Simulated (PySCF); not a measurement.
**TPSS/def2-TZVPP run of [NH4]+ (ammonium)**

What is the vertical ionisation energy of [NH4]+ (ammonium) at TPSS/def2-TZVPP? Input form: a Python script.

The calculation is run with PySCF 2.14.0.

5 further runs of the same task are left out: 1 that didn't finish, 4 set aside as unsound or not needed. Runs told in other sessions of the task aren't counted.

**Experimental background.**

The rotational data for the gas-phase ion belong to the deuterated isotopologue $\mathrm{NH_3D^+}$, a prolate symmetric top. Its ground-state constant is $B_0 = 131412.1315 \pm 0.013$ MHz ($1\sigma$), from millimetre-wave action spectroscopy of ions in a 4 K trap, fitted together with earlier ro-vibrational data [2]. The $J_K = 1_0$–$0_0$ frequency, equal to $2B_0 - 4D_J$, is $262817 \pm 6$ MHz ($3\sigma$), derived from infrared laser spectra, in a discharge, of the isotopologue's $\nu_4$ band, which is an N–H stretch and not the bend that carries this label in $\mathrm{NH_4^+}$ [1]. Zero-point motion places $B_0$ slightly below the equilibrium constant.

The vibrational values come from infrared spectra of ions in ices. The $\nu_4$ bend lies near 1450 cm$^{-1}$ in unphotolysed HNCO/NH$_3$ ice warmed to 120 K [4], near 1475 cm$^{-1}$ in photolysed H$_2$O/CO$_2$/NH$_3$/O$_2$ ices at 160 K [4], and near 1490 cm$^{-1}$ in ion-irradiated H$_2$O:NH$_3$:CO ice at 13 K [3]. Differences in matrix, counterion and temperature may explain the spread. A broad feature at 3000 cm$^{-1}$ in the HNCO/NH$_3$ ice is assigned to $\nu_1$, following earlier literature, and blends with overtones and combinations [4]. That stretch is infrared-inactive in the free tetrahedral ion, so the feature is a doubtful measure of its frequency.

Sources

[1] "Improved determination of the 1(0)-0(0) rotational frequency of NH3D+ from the high resolution spectrum of the v4 infrared band" (2013, arXiv:1306.3792)
[2] "Laboratory rotational ground state transitions of NH$_3$D$^+$ and CF$^+$" (2016, arXiv:1607.02369)
[3] "Radiolysis of ammonia-containing ices by energetic, heavy and highly charged ions inside dense astrophysical environments" (2009, arXiv:0910.3595)
[4] "Origin of the 6.85 micron band near young stellar objects: The ammonium ion (NH4+) revisited" (2002, arXiv:astro-ph/0212230)

The runs below aren't set against these values.

## Step 1: The structure to begin with

[NH4]+: 5 atoms, total charge +1, spin state singlet. SMILES: `[NH4+]`. Geometry: relaxed at GFN2-xTB.

Bond lengths: N1–H2 1.030 Å, N1–H3 1.029 Å, N1–H4 1.030 Å, N1–H5 1.030 Å. Angles: H2–N1–H3 109.5°, H2–N1–H4 109.4°, H2–N1–H5 109.5°, H3–N1–H4 109.5°, H3–N1–H5 109.4°, H4–N1–H5 109.5°.

## Step 2: The energy at TPSS/def2-TZVPP

File calc.py:

```python
from pyscf import gto, dft

mol = gto.Mole()
mol.atom = '''
N      0.000151     0.000094    -0.000019
H      0.861469    -0.851737     1.522458
H     -1.847963     0.411091     0.447015
H      0.045505    -1.204417    -1.527314
H      0.940857     1.644969    -0.442139
'''
mol.verbose = 3
mol.unit = 'bohr'
mol.spin = 0
mol.basis = 'def2-tzvpp'
mol.charge = 1
mol.max_memory = 1860
mol.build()

mf = dft.RKS(mol, xc='tpss')
mf.grids.level = 5
mf.conv_tol = 1e-10
mf.kernel()
if not mf.converged:
    mf = mf.newton().run(mf.mo_coeff, mf.mo_occ)

e_tot = mf.e_tot
print('E = %.10f Eh' % e_tot)
```

Command:

```console
$ OMP_NUM_THREADS=1 python calc.py
```

The program printed:

```text
converged SCF energy = -56.9307953417821
E = -56.9307953418 Eh
```

Run time: 11 s. Hardware: 1 thread of Arm Neoverse V2, shared host; peak memory 0.45 GiB.

## Step 3: Doublet [NH4]2+, same level

File job.py:

```python
from pyscf import gto, dft

mol = gto.M(
    atom='''
N    0.000080   0.000050  -0.000010
H    0.455870  -0.450720   0.805650
H   -0.977900   0.217540   0.236550
H    0.024080  -0.637350  -0.808220
H    0.497880   0.870480  -0.233970
''',
    charge=2,
    max_memory=1860,
    basis='def2-tzvpp',
    spin=1,
    verbose=3,
)

mf = dft.UKS(mol)
mf.xc = 'tpss'
mf.grids.level = 5
mf.conv_tol = 1e-10
mf.kernel()
if not mf.converged:
    mf = mf.newton().run(mf.mo_coeff, mf.mo_occ)

energy = mf.e_tot
print('Final energy', energy)
```

Command:

```console
$ OMP_NUM_THREADS=1 python job.py
```

The program printed:

```text
converged SCF energy = -55.9647812241379  <S^2> = 0.75224762  2S+1 = 2.0022464
Final energy -55.96478122413788
```

It took 35 s on 1 thread of Arm Neoverse V2, shared host; peak memory 0.48 GiB.

## Step 4: What came out

Level: TPSS/def2-TZVPP.

| quantity | value |
| --- | --- |
| singlet [NH4]+: total energy | -56.93080 Eh |
| singlet [NH4]+: HOMO energy | -21.12 eV |
| singlet [NH4]+: LUMO energy | -6.57 eV |
| singlet [NH4]+: HOMO–LUMO gap | 14.55 eV |
| doublet [NH4]2+: total energy | -55.96478 Eh |
| doublet [NH4]2+: HOMO energy (highest over α and β) | -32.46 eV |
| doublet [NH4]2+: LUMO energy (lowest over α and β) | -31.37 eV |
| doublet [NH4]2+: ⟨S²⟩ | 0.752 |
| vertical ionisation energy (to the doublet dication) | 26.287 eV |

**Reading.** Removing an electron at fixed nuclei costs 26.29 eV (606 kcal/mol). −ε(HOMO) before ionisation, 21.12 eV, is 5.17 eV below this ionisation energy. Mulliken charges (doublet [NH4]2+) run from +0.14 on N1 to +0.46 on H2.
